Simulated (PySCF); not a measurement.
# From one method to the next for AlSi (quartet), part 3 of 3

PySCF 2.14.0; each run moves one setting of the base script, with the edits that it forces. The steps go on from the part before.

## 4. Scan (ROKS)

Variant 2 changes functional: none (Hartree–Fock) → scan; SCF type: ROHF → ROKS; step after the SCF: cisd → analyze.

Contents of input.py:

```python
from pyscf import gto, dft

mol = gto.M(
    atom='Al 0 0 0; Si 0 0 2.31',
    basis='crenbl',
    ecp={'Al': 'crenbl', 'Si': 'crenbl'},
    charge=0,
    spin=3,
    symmetry=True,
    verbose=4,
)
mf = dft.ROKS(mol, xc='scan')
mf.kernel()
mf.mulliken_pop()
mf.dip_moment()
print('orbital energies (hartree):', mf.mo_energy[..., max(0, mol.nelec[1]-3):mol.nelec[0]+3].round(4))
```

On the command line:

```bash
> OMP_NUM_THREADS=1 python input.py
```

The log of the run:

```text
[... 28 set-up lines left out, the same as in an earlier log ...]
******** <class 'pyscf.dft.rks_symm.SymAdaptedROKS'> ********
method = SymAdaptedROKS
[... 13 set-up lines left out, the same as in an earlier log ...]
XC library pyscf.dft.libxc version 7.0.0
    S. Lehtola, C. Steigemann, M. J.T. Oliveira, and M. A.L. Marques.,  SoftwareX 7, 1–5 (2018)
XC functionals = scan
    J. Sun, A. Ruzsinszky, and J. P. Perdew.,  Phys. Rev. Lett. 115, 036402 (2015)
    J. Sun, A. Ruzsinszky, and J. P. Perdew.,  Phys. Rev. Lett. 115, 036402 (2015)
radial grids:
    Treutler-Ahlrichs [JCP 102, 346 (1995); DOI:10.1063/1.469408] (M4) radial grids
[... 1 set-up line left out, the same as in an earlier log ...]
becke partition: Becke, JCP 88, 2547 (1988); DOI:10.1063/1.454033
pruning grids: <function nwchem_prune>
grids dens level: 3
symmetrized grids: True
atomic radii adjust function: <function treutler_atomic_radii_adjust>
small_rho_cutoff = 0
[... 3 set-up lines left out, the same as in an earlier log ...]
tot grids = 38360
init E= 0.216635209366392
HOMO (A1) = -0.172379130609514  LUMO (E1y) = -0.0683745360735921
cycle= 1 E= -5.76959211756476  delta_E= -5.99  |g|= 0.11  |ddm|= 1.55
HOMO (A1) = -0.152800476838675  LUMO (E1y) = -0.0579142446144233
cycle= 2 E= -5.74075233001493  delta_E= 0.0288  |g|= 0.164  |ddm|= 0.459
HOMO (A1) = -0.155124150316876  LUMO (E1y) = -0.0520683964041607
cycle= 3 E= -5.76836136597239  delta_E= -0.0276  |g|= 0.073  |ddm|= 0.462
HOMO (A1) = -0.151397306223277  LUMO (E1y) = -0.0524670211682034
cycle= 4 E= -5.77501385270654  delta_E= -0.00665  |g|= 0.00266  |ddm|= 0.143
HOMO (A1) = -0.15289016664925  LUMO (E1y) = -0.0539591421708774
cycle= 5 E= -5.77503684201582  delta_E= -2.3e-05  |g|= 0.000979  |ddm|= 0.0151
HOMO (A1) = -0.152667794263848  LUMO (E1y) = -0.053798915546235
cycle= 6 E= -5.7750410854875  delta_E= -4.24e-06  |g|= 0.000355  |ddm|= 0.00674
HOMO (A1) = -0.152724864773316  LUMO (E1y) = -0.0538937139879453
cycle= 7 E= -5.77504176958094  delta_E= -6.84e-07  |g|= 0.000133  |ddm|= 0.0042
HOMO (A1) = -0.152752042260768  LUMO (E1y) = -0.0539156690394482
cycle= 8 E= -5.77504179880578  delta_E= -2.92e-08  |g|= 2.82e-05  |ddm|= 0.000732
HOMO (A1) = -0.152750409274229  LUMO (E1y) = -0.0539136972343334
cycle= 9 E= -5.77504179987  delta_E= -1.06e-09  |g|= 1.24e-06  |ddm|= 9.72e-05
HOMO (A1) = -0.152750523524137  LUMO (E1y) = -0.0539140564052
cycle= 10 E= -5.77504179987259  delta_E= -2.59e-12  |g|= 2.33e-07  |ddm|= 4.22e-06
HOMO (A1) = -0.152750562258766  LUMO (E1y) = -0.0539140340640935
Extra cycle  E= -5.77504179987209  delta_E= 4.92e-13  |g|= 6.74e-07  |ddm|= 1.95e-06
converged SCF energy = -5.77504179987209
 ** Mulliken pop  **
pop of  0 Al 3s          -0.00004
pop of  0 Al 4s          -0.14966
pop of  0 Al 5s           1.42217
pop of  0 Al 6s           0.51897
pop of  0 Al 3px         -0.00010
pop of  0 Al 3py         -0.00010
pop of  0 Al 3pz         -0.00038
pop of  0 Al 4px         -0.00116
pop of  0 Al 4py         -0.00116
pop of  0 Al 4pz         -0.00292
pop of  0 Al 5px          0.14339
pop of  0 Al 5py          0.14339
pop of  0 Al 5pz          0.40652
pop of  0 Al 6px          0.12233
pop of  0 Al 6py          0.12233
pop of  0 Al 6pz          0.05861
pop of  1 Si 3s           0.00000
pop of  1 Si 4s          -0.18423
pop of  1 Si 5s           1.21557
pop of  1 Si 6s           0.92337
pop of  1 Si 3px         -0.00020
pop of  1 Si 3py         -0.00020
pop of  1 Si 3pz         -0.00027
pop of  1 Si 4px         -0.00335
pop of  1 Si 4py         -0.00335
pop of  1 Si 4pz         -0.00461
pop of  1 Si 5px          0.31612
pop of  1 Si 5py          0.31612
pop of  1 Si 5pz          0.44718
pop of  1 Si 6px          0.42297
pop of  1 Si 6py          0.42297
pop of  1 Si 6pz          0.34972
 ** Mulliken atomic charges  **
charge of    0Al =      0.21783
charge of    1Si =     -0.21783
Dipole moment(X, Y, Z, Debye):  0.00000,  0.00000, -1.31603
orbital energies (hartree): [-0.4538 -0.2772 -0.1613 -0.1613 -0.1528 -0.0539 -0.0539  0.0539]
```

Wall time 2.5 s (1 thread of Intel Xeon Platinum 8488C, shared host).

Outcome: E(SCF) = -5.775042 Eh, 10 cycles, μ = 1.32 D.

## 5. X3lyp (ROKS)

Variant 3 changes functional: none (Hartree–Fock) → x3lyp; SCF type: ROHF → ROKS; step after the SCF: cisd → analyze.

Contents of input.py:

```python
from pyscf import gto, dft

mol = gto.M(
    atom='Al 0 0 0; Si 0 0 2.31',
    basis='crenbl',
    ecp={'Al': 'crenbl', 'Si': 'crenbl'},
    charge=0,
    spin=3,
    symmetry=True,
    verbose=4,
)
mf = dft.ROKS(mol, xc='x3lyp')
mf.kernel()
mf.mulliken_pop()
mf.dip_moment()
print('orbital energies (hartree):', mf.mo_energy[..., max(0, mol.nelec[1]-3):mol.nelec[0]+3].round(4))
```

On the command line:

```bash
> OMP_NUM_THREADS=1 python input.py
```

The log of the run:

```text
[... 45 set-up lines left out, the same as in an earlier log ...]
XC functionals = x3lyp
    X. Xu and W. A. Goddard.,  Proc. Natl. Acad. Sci. U. S. A. 101, 2673 (2004)
[... 13 set-up lines left out, the same as in an earlier log ...]
init E= 0.249133961723586
HOMO (A1) = -0.170621243949444  LUMO (E1y) = -0.0596929983985313
cycle= 1 E= -5.73152463521824  delta_E= -5.98  |g|= 0.322  |ddm|= 1.44
HOMO (A1) = -0.1419771618351  LUMO (E1y) = -0.0366448847799341
cycle= 2 E= -5.70158955902486  delta_E= 0.0299  |g|= 0.195  |ddm|= 0.576
HOMO (A1) = -0.154093477442596  LUMO (E1y) = -0.0262730971179433
cycle= 3 E= -5.68446015176884  delta_E= 0.0171  |g|= 0.226  |ddm|= 0.898
HOMO (A1) = -0.154916086520661  LUMO (E1y) = -0.039446440384731
cycle= 4 E= -5.74929944409084  delta_E= -0.0648  |g|= 0.00447  |ddm|= 0.54
HOMO (A1) = -0.153437615687147  LUMO (E1y) = -0.0388616690687035
cycle= 5 E= -5.74940372471155  delta_E= -0.000104  |g|= 0.00317  |ddm|= 0.0315
HOMO (A1) = -0.153045928299149  LUMO (E1y) = -0.0388887772683354
cycle= 6 E= -5.74942568194683  delta_E= -2.2e-05  |g|= 0.000634  |ddm|= 0.012
HOMO (A1) = -0.153304604440716  LUMO (E1y) = -0.0391429484051549
cycle= 7 E= -5.74942793353536  delta_E= -2.25e-06  |g|= 0.000585  |ddm|= 0.00725
HOMO (A1) = -0.153267527962996  LUMO (E1y) = -0.0390682866069398
cycle= 8 E= -5.74942836153682  delta_E= -4.28e-07  |g|= 9.93e-05  |ddm|= 0.00148
HOMO (A1) = -0.153265854806976  LUMO (E1y) = -0.0390691244105082
cycle= 9 E= -5.74942837729185  delta_E= -1.58e-08  |g|= 3.14e-06  |ddm|= 0.00053
HOMO (A1) = -0.153267887072093  LUMO (E1y) = -0.0390709432768732
cycle= 10 E= -5.74942837730787  delta_E= -1.6e-11  |g|= 6.7e-07  |ddm|= 1.25e-05
HOMO (A1) = -0.153268070758112  LUMO (E1y) = -0.039071018428392
Extra cycle  E= -5.74942837730767  delta_E= 1.99e-13  |g|= 7.53e-07  |ddm|= 4.34e-06
converged SCF energy = -5.74942837730767
 ** Mulliken pop  **
pop of  0 Al 3s          -0.00004
pop of  0 Al 4s          -0.15028
pop of  0 Al 5s           1.42673
pop of  0 Al 6s           0.51712
pop of  0 Al 3px         -0.00010
pop of  0 Al 3py         -0.00010
pop of  0 Al 3pz         -0.00035
pop of  0 Al 4px         -0.00111
pop of  0 Al 4py         -0.00111
pop of  0 Al 4pz         -0.00308
pop of  0 Al 5px          0.13797
pop of  0 Al 5py          0.13797
pop of  0 Al 5pz          0.40392
pop of  0 Al 6px          0.12767
pop of  0 Al 6py          0.12767
pop of  0 Al 6pz          0.06490
pop of  1 Si 3s           0.00001
pop of  1 Si 4s          -0.18575
pop of  1 Si 5s           1.22853
pop of  1 Si 6s           0.90766
pop of  1 Si 3px         -0.00019
pop of  1 Si 3py         -0.00019
pop of  1 Si 3pz         -0.00026
pop of  1 Si 4px         -0.00337
pop of  1 Si 4py         -0.00337
pop of  1 Si 4pz         -0.00464
pop of  1 Si 5px          0.31499
pop of  1 Si 5py          0.31499
pop of  1 Si 5pz          0.44594
pop of  1 Si 6px          0.42413
pop of  1 Si 6py          0.42413
pop of  1 Si 6pz          0.34957
 ** Mulliken atomic charges  **
charge of    0Al =      0.21219
charge of    1Si =     -0.21219
Dipole moment(X, Y, Z, Debye):  0.00000,  0.00000, -1.30558
orbital energies (hartree): [-0.4799 -0.2967 -0.1589 -0.1589 -0.1533 -0.0391 -0.0391  0.0455]
```

Run time: 2.3 s. Hardware: 1 thread of Intel Xeon Platinum 8488C, shared host.

This run: E(SCF) = -5.749428 Eh, 10 cycles, μ = 1.31 D.

## 6. RHF

Variant 4 changes SCF type: ROHF → RHF.

Contents of input.py:

```python
from pyscf import gto, scf, ci

mol = gto.M(
    atom='Al 0 0 0; Si 0 0 2.31',
    basis='crenbl',
    ecp={'Al': 'crenbl', 'Si': 'crenbl'},
    charge=0,
    spin=3,
    symmetry=True,
    verbose=4,
)
mf = scf.RHF(mol)
mf.kernel()
ci.CISD(mf).kernel()
mf.dip_moment()
print('orbital energies (hartree):', mf.mo_energy[..., max(0, mol.nelec[1]-3):mol.nelec[0]+3].round(4))
```

On the command line:

```bash
> OMP_NUM_THREADS=1 python input.py
```

The log of the run:

```text
[... 46 set-up lines left out, the same as in an earlier log ...]
init E= 0.573128683871656
HOMO (A1) = -0.0928050461181402  LUMO (E1y) = 0.0360426141971787
cycle= 1 E= -5.56760613079154  delta_E= -6.14  |g|= 0.281  |ddm|=  1.6
HOMO (E1y) = -0.153186250207014  LUMO (E1y) = 0.0434950632245598
cycle= 2 E= -5.5839376043351  delta_E= -0.0163  |g|= 0.0215  |ddm|= 0.311
HOMO (E1y) = -0.127279581018307  LUMO (E1y) = 0.0578097813515997
cycle= 3 E= -5.58523630484055  delta_E= -0.0013  |g|= 0.0103  |ddm|= 0.0735
HOMO (E1y) = -0.130368443539068  LUMO (E1y) = 0.0557027722320967
cycle= 4 E= -5.58595409129532  delta_E= -0.000718  |g|= 0.0088  |ddm|= 0.0501
HOMO (E1y) = -0.128020402155391  LUMO (E1y) = 0.0540168783097267
cycle= 5 E= -5.58664226846521  delta_E= -0.000688  |g|= 0.00755  |ddm|= 0.0594
HOMO (E1y) = -0.127419572626996  LUMO (E1y) = 0.0539135432658951
cycle= 6 E= -5.58718504449894  delta_E= -0.000543  |g|= 0.00564  |ddm|= 0.069
HOMO (E1y) = -0.127090808445824  LUMO (E1y) = 0.0529432265633587
cycle= 7 E= -5.58762311865861  delta_E= -0.000438  |g|= 0.00227  |ddm|= 0.109
HOMO (E1y) = -0.127324153317263  LUMO (E1y) = 0.0533937113276438
cycle= 8 E= -5.58766414427435  delta_E= -4.1e-05  |g|= 0.00101  |ddm|= 0.0488
HOMO (E1y) = -0.127163247385965  LUMO (E1y) = 0.0533466879015501
cycle= 9 E= -5.58766779101962  delta_E= -3.65e-06  |g|= 0.000366  |ddm|= 0.0119
HOMO (E1y) = -0.127073749875313  LUMO (E1y) = 0.053290311962786
cycle= 10 E= -5.58766787482606  delta_E= -8.38e-08  |g|= 0.000262  |ddm|= 0.00559
HOMO (E1y) = -0.127053822135314  LUMO (E1y) = 0.0532995640284801
cycle= 11 E= -5.5876682185465  delta_E= -3.44e-07  |g|= 2.37e-05  |ddm|= 0.00344
HOMO (E1y) = -0.127056984081805  LUMO (E1y) = 0.0532965592585821
cycle= 12 E= -5.58766822018863  delta_E= -1.64e-09  |g|= 9.01e-06  |ddm|= 0.000337
HOMO (E1y) = -0.127056823793987  LUMO (E1y) = 0.0532964231570074
cycle= 13 E= -5.58766822066353  delta_E= -4.75e-10  |g|= 4.77e-07  |ddm|= 0.000128
HOMO (E1y) = -0.127057000980986  LUMO (E1y) = 0.0532964648050081
Extra cycle  E= -5.58766822066428  delta_E= -7.53e-13  |g|= 2.14e-07  |ddm|= 2.21e-06
converged SCF energy = -5.58766822066428

WARN: RCISD method does not support ROHF method. ROHF object is converted to UHF object and UCISD method is called.

******** <class 'pyscf.ci.ucisd.UCISD'> ********
CISD nocc = (np.int64(5), np.int64(2)), nmo = (32, 32)
max_cycle = 50
direct = 0
conv_tol = 1e-09
max_cycle = 50
max_space = 12
lindep = 0
nroots = 1
Init t2, MP2 energy = -0.050437846900375
UCISD converged
E(UCISD) = -5.660103977288967  E_corr = -0.07243575662468515
Dipole moment(X, Y, Z, Debye):  0.00000,  0.00000, -1.35470
orbital energies (hartree): [-0.616  -0.3689 -0.1408 -0.1271 -0.1271  0.0533  0.0533  0.1338]
```

Run time: 0.99 s. Hardware: 1 thread of Intel Xeon Platinum 8488C, shared host.

This run: E(SCF) = -5.587668 Eh (no change), 13 cycles, E(CISD) − E(SCF) = -0.07244 Eh, μ = 1.35 D (of the SCF density).

For an open shell PySCF turns the restricted class into the restricted open-shell one, so both scripts run the same method.

## 7. Side by side

The summary covers parts 1 to 3.

```
                  run  E(SCF) (hartree)  from base (eV)  cycles  SCF dipole (D)               after the SCF
                 base         -5.587668               0      13            1.35  CISD correlation -1.971 eV
geometry optimisation         -5.587668          0.0000      13             n/a     bond 2.580 Å, -0.259 eV
          scan (ROKS)         -5.775042  not comparable      10            1.32                         n/a
         x3lyp (ROKS)         -5.749428  not comparable      10            1.31                         n/a
                  RHF         -5.587668          0.0000      13            1.35  CISD correlation -1.971 eV
```

SCF columns refer to the geometry typed in the script.

Wall time on 1 thread of Intel Xeon Platinum 8488C, shared host, start-up included: base 0.99 s; geometry optimisation 2.4 s; scan (ROKS) 2.5 s; x3lyp (ROKS) 2.3 s; RHF 0.99 s.

**Reading.** With RHF the SCF ends at the base energy. Total energies of different functionals can't be compared with each other; differences within one functional can.
